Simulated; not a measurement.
# H2ClO (doublet): from Hartree-Fock to the top rungs at distance Cl1–H2 along a hydrogen transfer = 1.516 Å, cc-pVDZ

How much of the correlation energy of H2ClO (doublet) does each wave-function method recover here?

Program: an electronic-structure code, Gaussian basis. Level of theory: cc-pVDZ, core rule «outside noble gas», up to 6 orbitals frozen. These are calculated values, not measurements.

Plan: UHF; CCSD(T) on ROHF; CCSD(T) on UHF; BCCD(T) on ROHF; CISD; CCSDT(Q) on ROHF; CCSDT(Q) on UHF; CASSCF and MRCISD+Q, 3 electrons in 3 orbitals; CASSCF and NEVPT2, 3 electrons in 3 orbitals; CASSCF and MRCISD+Q, 15 electrons in 10 orbitals; CASSCF and NEVPT2, 15 electrons in 10 orbitals.

10 further runs of the same task are left out: 2 for a mislabelled method, 2 for a known fault of the program, 4 that didn't finish, 2 set aside as unsound or not needed.

### Step 1. The system

The geometry derives from fragments relaxed apart (PBE0/def2-TZVP) and kept rigid, so it is no stationary point. A hydrogen atom is moved between rigid fragments.

4 atoms, charge 0, spin multiplicity 2.

Atoms are counted from 1 here; the program's logs count them from 0.

Bond lengths: Cl1–H2 1.516 Å, H2–O3 1.030 Å, O3–H4 0.973 Å. Angles: Cl1–H2–O3 180.0°, H2–O3–H4 105.0°.

In the tables R marks a restricted open-shell determinant and U an unrestricted one; 'pair' is the active space of 3 electrons in 3 orbitals; 'valence' is the active space of 15 electrons in 10 orbitals; energies count from the table's Hartree-Fock row.

### Step 2. UHF

The input, in.yaml:

```yaml
crystal:
  periodic: [false, false, false]
  atoms:
    - {symbol: Cl, position_ang: [-0.843165, 0.017719, 0.000000]}
    - {symbol: H, position_ang: [0.672835, 0.017719, 0.000000]}
    - {symbol: O, position_ang: [1.702835, 0.017719, 0.000000]}
    - {symbol: H, position_ang: [1.954694, -0.922231, 0.000000]}
basis:
  gaussian: {orbitals: cc-pVDZ}
magnetization: {spin_polarized: true, initial_magnetization: 1}
hamiltonian: {xc: hf}
output: {orbitals: {seedname: orbitals}}
```

The run is started by

```sh
$ dft run in.yaml --threads 1 --pin off --events-out ev --progress --plain --max-ram 2393MiB
```

Output:

```text
Functional definition: HF
  name "HF"
  cite "Fock, Z. Phys. 61, 126 (1930) doi:10.1007/BF01340294"
  parent pbe
  exchange = exact_x
  correlation = 0
410 factors; integrals over basis functions are off by at most 1.5e-3 eV
mean field evaluation 1: about -14568.7637 eV, gradient 1.8e1 eV
mean field evaluation 2: about -14568.7811 eV, gradient 1.8e1 eV
mean field evaluation 4: about -14570.2842 eV, gradient 2.2e0 eV
mean field evaluation 8: about -14570.3445 eV, gradient 2.5e-1 eV
mean field evaluation 16: about -14570.3562 eV, gradient 2.5e-5 eV
mean field evaluation 32: about -14569.5103 eV, gradient 5.6e0 eV
mean field evaluation 64: about -14570.1261 eV, gradient 6.3e-1 eV
mean field evaluation 96: about -14568.0876 eV, gradient 1.4e1 eV
mean field evaluation 128: about -14570.2646 eV, gradient 2.2e0 eV
mean field -14570.35617739 eV, -535.4507133769 hartree, gradient 2.5e-5 eV, S^2 0.780142; 3 other end points of the search recorded, 0 dependent functions left out
reference -14570.35617739 eV, -535.4507133769 hartree; 14, 13 occupied and 28, 29 virtual orbitals, 410 factors
Total energy: -14570.35617739 eV, -535.4507133769 hartree
```

Run time: 0.69 s. Hardware: 1 thread of Arm Neoverse V2, shared host.

From the report: ⟨S²⟩ of the determinant 0.780 (pure doublet: 0.75).

### Step 3. CCSD(T) on ROHF

in.yaml: that of step 2 with these lines changed.

```diff
@@ -9,4 +9,3 @@
   gaussian: {orbitals: cc-pVDZ}
-magnetization: {spin_polarized: true, initial_magnetization: 1}
-hamiltonian: {xc: hf}
-output: {orbitals: {seedname: orbitals}}
+magnetization: {spin_polarized: false, initial_magnetization: 1}
+correlation: {method: ccsd_t, electrons: outside_noble_gas}
```

Launched as before.

Output, shortened:

```text
Functional definition: HF
  name "HF"
  cite "Fock, Z. Phys. 61, 126 (1930) doi:10.1007/BF01340294"
  parent pbe
[...]
410 factors; integrals over basis functions are off by at most 1.5e-3 eV
[...]
mean field -14570.08894874 eV, -535.4408929052 hartree, gradient 5.8e-6 eV, S^2 0.750000; 14 other end points of the search recorded, 0 dependent functions left out
[...]
determinant -14570.08894874 eV, -535.4408929052 hartree, with singles and doubles -14579.97647412 eV, -535.8042527609 hartree
determinant -14569.79236186 eV, -535.4299935383 hartree, with singles and doubles -14579.48134830 eV, -535.7860572225 hartree
determinant -14569.73801613 eV, -535.4279963696 hartree, with singles and doubles -14579.33567444 eV, -535.7807038069 hartree
determinant -14569.65845234 eV, -535.4250724541 hartree, with singles and doubles -14578.86738821 eV, -535.7634946056 hartree
determinant -14570.08894874 eV, -535.4408929052 hartree, with singles and doubles -14579.97725645 eV, -535.8042815110 hartree
determinant -14569.79236186 eV, -535.4299935383 hartree, with singles and doubles -14579.50615445 eV, -535.7869688319 hartree
[...]
6 core orbitals not correlated: weight in the atoms' cores, before any rotation towards them, 1.000 or more for the frozen orbitals, at most 0.000 for the correlated occupied ones
reference -14570.08894874 eV, -535.4408929052 hartree; 8, 7 occupied and 28, 29 virtual orbitals, 410 factors
second order -9.14185796 eV of doubles, -0.12904051 eV of singles
cycle   1  -9.88830571 eV  change    2.0e-6 eV  update   1.4e-6
perturbative correction -0.18256046 eV, -0.0067089731 hartree
Total energy: -14580.15981491 eV, -535.8109904107 hartree
```

Run time: 4.7 s. Hardware: 1 thread of Arm Neoverse V2, shared host.

From the report: correlation -10.0709 eV; T1 0.025; largest double amplitude 0.03.

### Step 4. CCSD(T) on UHF

in.yaml: that of step 3 with these lines changed.

```diff
@@ -9,3 +9,3 @@
   gaussian: {orbitals: cc-pVDZ}
-magnetization: {spin_polarized: false, initial_magnetization: 1}
+magnetization: {spin_polarized: true, initial_magnetization: 1}
 correlation: {method: ccsd_t, electrons: outside_noble_gas}
```

Launched as before.

Output, shortened:

```text
Functional definition: HF
  name "HF"
  cite "Fock, Z. Phys. 61, 126 (1930) doi:10.1007/BF01340294"
  parent pbe
[...]
410 factors; integrals over basis functions are off by at most 1.5e-3 eV
[...]
mean field -14570.35617739 eV, -535.4507133769 hartree, gradient 8.8e-6 eV, S^2 0.780142; 13 other end points of the search recorded, 0 dependent functions left out
determinant -14570.35617739 eV, -535.4507133769 hartree, with singles and doubles -14579.98374343 eV, -535.8045199033 hartree
determinant -14569.90585643 eV, -535.4341643869 hartree, with singles and doubles -14579.48122248 eV, -535.7860525989 hartree
determinant -14569.85121155 eV, -535.4321562248 hartree, with singles and doubles -14579.33816673 eV, -535.7807953970 hartree
determinant -14569.77924904 eV, -535.4295116512 hartree, with singles and doubles -14578.87656698 eV, -535.7638319192 hartree
determinant -14570.35617739 eV, -535.4507133769 hartree, with singles and doubles -14579.98442019 eV, -535.8045447736 hartree
determinant -14569.90585643 eV, -535.4341643869 hartree, with singles and doubles -14579.50709801 eV, -535.7870035070 hartree
6 core orbitals not correlated: weight in the atoms' cores, before any rotation towards them, 1.000 or more for the frozen orbitals, at most 0.000 for the correlated occupied ones
reference -14570.35617739 eV, -535.4507133769 hartree; 8, 7 occupied and 28, 29 virtual orbitals, 410 factors
second order -8.93487713 eV of doubles, -0.00000000 eV of singles
cycle   1  -9.62824044 eV  change    2.4e-6 eV  update   2.0e-6
perturbative correction -0.17571941 eV, -0.0064575693 hartree
Total energy: -14580.16013725 eV, -535.8110022563 hartree
```

It took 4.3 s on 1 thread of Arm Neoverse V2, shared host.

From the report: ⟨S²⟩ of the determinant 0.780 (pure doublet: 0.75); correlation -9.8040 eV; T1 0.014; largest double amplitude 0.04.

### Step 5. BCCD(T) on ROHF

in.yaml: that of step 4 with these lines changed.

```diff
@@ -9,3 +9,3 @@
   gaussian: {orbitals: cc-pVDZ}
-magnetization: {spin_polarized: true, initial_magnetization: 1}
-correlation: {method: ccsd_t, electrons: outside_noble_gas}
+magnetization: {spin_polarized: false, initial_magnetization: 1}
+correlation: {method: bccd_t, electrons: outside_noble_gas}
```

Launched as before.

Output, shortened:

```text
Functional definition: HF
  name "HF"
  cite "Fock, Z. Phys. 61, 126 (1930) doi:10.1007/BF01340294"
  parent pbe
[...]
410 factors; integrals over basis functions are off by at most 1.5e-3 eV
[...]
mean field -14570.08894874 eV, -535.4408929052 hartree, gradient 5.8e-6 eV, S^2 0.750000; 14 other end points of the search recorded, 0 dependent functions left out
[...]
determinant -14570.08894874 eV, -535.4408929052 hartree, with singles and doubles -14579.97647412 eV, -535.8042527609 hartree
determinant -14569.79236186 eV, -535.4299935383 hartree, with singles and doubles -14579.48134830 eV, -535.7860572225 hartree
determinant -14569.73801613 eV, -535.4279963696 hartree, with singles and doubles -14579.33567444 eV, -535.7807038069 hartree
determinant -14569.65845234 eV, -535.4250724541 hartree, with singles and doubles -14578.86738821 eV, -535.7634946056 hartree
determinant -14570.08894874 eV, -535.4408929052 hartree, with singles and doubles -14579.97725645 eV, -535.8042815110 hartree
determinant -14569.79236186 eV, -535.4299935383 hartree, with singles and doubles -14579.50615445 eV, -535.7869688319 hartree
[...]
6 core orbitals not correlated: weight in the atoms' cores, before any rotation towards them, 1.000 or more for the frozen orbitals, at most 0.000 for the correlated occupied ones
reference -14570.08894874 eV, -535.4408929052 hartree; 8, 7 occupied and 28, 29 virtual orbitals, 410 factors
second order -9.14185796 eV of doubles, -0.12904051 eV of singles
cycle   1  -9.88424168 eV  change    4.1e-3 eV  update   1.2e-2
[...]
cycle  10  -9.88246473 eV  change    3.2e-6 eV  update   7.3e-6
perturbative correction -0.18892568 eV, -0.0069428907 hartree
Total energy: -14580.16033915 eV, -535.8110096763 hartree
```

It took 5 s on 1 thread of Arm Neoverse V2, shared host.

From the report: correlation -10.0714 eV; largest double amplitude 0.04.

### Step 6. CISD

in.yaml: that of step 5 with these lines changed.

```diff
@@ -10,2 +10,2 @@
 magnetization: {spin_polarized: false, initial_magnetization: 1}
-correlation: {method: bccd_t, electrons: outside_noble_gas}
+correlation: {active_space: {ras: {orbitals: [7, 1, 28], electrons: 15, max_holes: 2, max_particles: 2}, fixed_orbitals: true}}
```

Launched as before.

Output, shortened:

```text
Functional definition: HF
  name "HF"
  cite "Fock, Z. Phys. 61, 126 (1930) doi:10.1007/BF01340294"
  parent pbe
[...]
410 factors; integrals over basis functions are off by at most 1.5e-3 eV
[...]
mean field -14570.08894874 eV, -535.4408929052 hartree, gradient 5.8e-6 eV, S^2 0.750000; 13 other end points of the search recorded, 0 dependent functions left out
reference -14570.08894874 eV, -535.4408929052 hartree; 14, 13 occupied and 28, 29 virtual orbitals, 410 factors
state -14579.15112510 eV, -535.7739217439 hartree
Total energy: -14579.15112510 eV, -535.7739217439 hartree
```

Wall time 3.7 s (1 thread of Arm Neoverse V2, shared host).

From the report: 51,462 determinants.

### Step 7. CCSDT(Q) on ROHF

in.yaml: that of step 6 with these lines changed.

```diff
@@ -10,2 +10,2 @@
 magnetization: {spin_polarized: false, initial_magnetization: 1}
-correlation: {active_space: {ras: {orbitals: [7, 1, 28], electrons: 15, max_holes: 2, max_particles: 2}, fixed_orbitals: true}}
+correlation: {method: ccsdt_q, electrons: outside_noble_gas}
```

Same command.

Output, shortened:

```text
Functional definition: HF
  name "HF"
  cite "Fock, Z. Phys. 61, 126 (1930) doi:10.1007/BF01340294"
  parent pbe
[...]
741 factors; integrals over basis functions are off by at most 2.6e-7 eV
[...]
mean field -14570.08901163 eV, -535.4408952164 hartree, gradient 4.1e-6 eV, S^2 0.750000; 14 other end points of the search recorded, 0 dependent functions left out
[...]
determinant -14570.08901163 eV, -535.4408952164 hartree, with singles and doubles -14579.97656163 eV, -535.8042559768 hartree
determinant -14569.79241684 eV, -535.4299955589 hartree, with singles and doubles -14579.48142107 eV, -535.7860598970 hartree
determinant -14569.73807064 eV, -535.4279983728 hartree, with singles and doubles -14579.33574613 eV, -535.7807064417 hartree
determinant -14569.65850338 eV, -535.4250743301 hartree, with singles and doubles -14578.86747101 eV, -535.7634976482 hartree
determinant -14570.08901163 eV, -535.4408952164 hartree, with singles and doubles -14579.97734397 eV, -535.8042847273 hartree
determinant -14569.79241684 eV, -535.4299955589 hartree, with singles and doubles -14579.50622747 eV, -535.7869715153 hartree
6 core orbitals not correlated: weight in the atoms' cores, before any rotation towards them, 1.000 or more for the frozen orbitals, at most 0.000 for the correlated occupied ones
reference -14570.08901163 eV, -535.4408952164 hartree; 8, 7 occupied and 28, 29 virtual orbitals, 741 factors
second order -9.14190331 eV of doubles, -0.12904071 eV of singles
cycle   1  -9.61330918 eV  change   -3.4e-1 eV  update   7.3e-2
[...]
cycle  19  -10.08414507 eV  change   -1.4e-6 eV  update   1.2e-6
perturbative correction -0.02245278 eV, -0.0008251246 hartree
Total energy: -14580.19560948 eV, -535.8123058368 hartree
```

It took 41 s on 1 thread of Arm Neoverse V2, shared host; peak memory 0.75 GiB.

From the report: correlation -10.1066 eV; T1 0.025; largest double amplitude 0.03.

(Part 1 of 2 ends here.)
